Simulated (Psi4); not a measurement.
# HNO (nitroxyl): a chain of runs, part 2 of 2

Psi4 1.11. The steps go on from the part before.

### 3 Vibrational wavenumbers at HF/def2-TZVP (density fitting) (run 2)

calc.dat reads:

```
memory 1600 mb

molecule {
  0 1
  N     -0.262502     0.312616    -0.105679
  O      0.754000     0.402284     0.456388
  H     -0.447963    -0.679254    -0.322909
  symmetry c1
}

set globals {
  basis def2-TZVP
  t 400.0
  rotational_symmetry_number 1
}

E = frequency("scf")
print_variables()
```

Started as:

```console
$ psi4 calc.dat calc.out -n 1
```

calc.out, shortened:

```text
[...]
  Running in c1 symmetry.
[...]
  Nuclear repulsion =   31.384057090452529
[...]
  Multiplicity = 1
[...]
  Nalpha       = 8
  Nbeta        = 8
[...]
    Number of basis functions: 68
[...]
   @DF-RHF iter   1:  -129.81557942155499   -5.46767e-01   3.81849e-03 ADIIS/DIIS
[...]
  -Total Gradient:
     Atom            X                  Y                   Z
    ------   -----------------  -----------------  -----------------
       1        0.000055363101    -0.000011851242     0.000000000000
       2       -0.000070326499    -0.000012701056    -0.000000000000
       3        0.000014963398     0.000024552297     0.000000000000
[...]
   @DF-RHF iter  11:  -129.84585020541985   -7.70228e-12   6.00962e-09 DIIS
[...]
  @DF-RHF Final Energy:  -129.84585020541985
   => Energetics <=
    Nuclear Repulsion Energy =             31.3840570904525293
    One-Electron Energy =                -239.7156378124756486
    Two-Electron Energy =                  78.4857305166032688
    Total Energy =                       -129.8458502054198505
[...]
 Multipole Moments:
 ------------------------------------------------------------------------------------
     Multipole            Electronic (a.u.)      Nuclear  (a.u.)        Total (a.u.)
 ------------------------------------------------------------------------------------
 L = 1.  Multiply by 2.5417464519 to convert [e a0] to [Debye]
 Dipole X            :          0.4106145           -0.7990747           -0.3884602
 Dipole Y            :          0.3016332           -0.9476026           -0.6459694
 Dipole Z            :          0.0000000           -0.0000000            0.0000000
 Magnitude           :                                                    0.7537757
[...]
  ==> Harmonic Vibrational Analysis <==
[...]
  Freq [cm^-1]                1711.4338           1940.6132           3282.1069
[...]
  IR activ [km/mol]            35.7288             72.9286             64.0876
[...]
  Total E_0, Enthalpy at 0 [K]                                                         -129.83005304 [Eh]
[...]
  Total H, Enthalpy at  400.00 [K]                                                     -129.82496123 [Eh]
[...]
  Total G, Gibbs energy at  400.00 [K]                                                 -129.85995308 [Eh]
[...]
```

It took 7.5 s on 1 thread of Intel Xeon Platinum 8259CL at 2.50GHz (Skylake/Cascade Lake), shared host; peak memory 0.24 GiB.

### 4 A single-point energy at FNO-CCSD(T)/cc-pVTZ (run 3)

job.in reads:

```
memory 1600 MB

molecule {
  0 1
  N     -0.262502     0.312616    -0.105679
  O      0.754000     0.402284     0.456388
  H     -0.447963    -0.679254    -0.322909
}

set {
  basis cc-pVTZ
  scf_type pk
  freeze_core true
}

energy('fno-ccsd(t)')
```

Started as:

```console
$ psi4 -i job.in -o job.out -n 1
```

job.out, shortened:

```text
[...]
  Running in cs symmetry.
[...]
  Nuclear repulsion =   31.384057090452529
[...]
  Multiplicity = 1
[...]
  Nalpha       = 8
  Nbeta        = 8
[...]
    Number of basis functions: 74
[...]
   @RHF iter   1:  -129.81071823737724   -5.40111e-01   4.67950e-03 ADIIS/DIIS
[...]
   @RHF iter  11:  -129.84028518477885   -8.35598e-12   8.16601e-09 DIIS
[...]
    Orbital Energies [Eh]
    ---------------------
    Doubly Occupied:
       1Ap   -20.645491     2Ap   -15.697974     3Ap    -1.562265
       4Ap    -0.987067     5Ap    -0.758672     6Ap    -0.674859
       1App   -0.612959     7Ap    -0.413429
[...]
  @RHF Final Energy:  -129.84028518477885
   => Energetics <=
    Nuclear Repulsion Energy =             31.3840570904525293
    One-Electron Energy =                -239.7432508725758282
    Two-Electron Energy =                  78.5189085973444492
    Total Energy =                       -129.8402851847788497
[...]
 Multipole Moments:
 ------------------------------------------------------------------------------------
     Multipole            Electronic (a.u.)      Nuclear  (a.u.)        Total (a.u.)
 ------------------------------------------------------------------------------------
 L = 1.  Multiply by 2.5417464519 to convert [e a0] to [Debye]
 Dipole X            :          0.4049734           -0.7990747           -0.3941013
 Dipole Y            :          0.3076246           -0.9476026           -0.6399780
 Dipole Z            :          0.0000000            0.0000000            0.0000000
 Magnitude           :                                                    0.7515901
[...]
      * MP2 total energy:                   -130.268395217839
[...]
      * MP2 total energy:                   -130.268395217839
[...]
      * MP3 total energy:                   -130.270564456528
[...]
      * CCSD total energy:                  -130.275970553960
[...]
      * CCSD(T) total energy                -130.294393571772
[...]
```

It took 10 s on 1 thread of Intel Xeon Platinum 8259CL at 2.50GHz (Skylake/Cascade Lake), shared host; peak memory 0.33 GiB.

### 5 Outcome

What follows sums up all 2 parts.

```
                                                                   quantity             value
                               run 1, HF/def2-TZVP: total energy at the end     -129.84585 Eh
                                         run 1, HF/def2-TZVP: dipole moment            1.92 D
                                           run 1, HF/def2-TZVP: HOMO energy         -11.31 eV
                                           run 1, HF/def2-TZVP: LUMO energy           2.60 eV
                                         run 1, HF/def2-TZVP: HOMO–LUMO gap          13.92 eV
                            run 2, HF/def2-TZVP: lowest harmonic wavenumber         1711 cm⁻¹
                           run 2, HF/def2-TZVP: highest harmonic wavenumber         3282 cm⁻¹
                                     run 2, HF/def2-TZVP: zero-point energy       41.5 kJ/mol
run 2, HF/def2-TZVP: ideal-gas entropy at 400 K (symmetry number 1 as used)  54.9 cal/(mol K)
                                   run 3, FNO-CCSD(T)/cc-pVTZ: total energy     -130.29439 Eh
            run 3, FNO-CCSD(T)/cc-pVTZ: HOMO energy (Hartree–Fock orbitals)         -11.25 eV
            run 3, FNO-CCSD(T)/cc-pVTZ: LUMO energy (Hartree–Fock orbitals)           2.79 eV
          run 3, FNO-CCSD(T)/cc-pVTZ: HOMO–LUMO gap (Hartree–Fock orbitals)          14.04 eV
    run 3, FNO-CCSD(T)/cc-pVTZ: correlation energy (2 core orbitals frozen)        -454.1 mEh
                                 run 3, FNO-CCSD(T)/cc-pVTZ: (T) correction        -18.42 mEh
                                  run 3, FNO-CCSD(T)/cc-pVTZ: T1 diagnostic             0.014
```

What this shows: The optimisation (run 1, HF/def2-TZVP) took 5 steps and changed the energy by -0.109 eV. All 3 modes (run 2, HF/def2-TZVP) are real, so the shape is a minimum at this level. At HF/def2-TZVP: The measured dipole moment is 1.67 D (NIST CCCBDB); the computed value is 0.25 D (15 %) too high. The triples (run 3, FNO-CCSD(T)/cc-pVTZ) make up 4.1 % of the correlation energy.
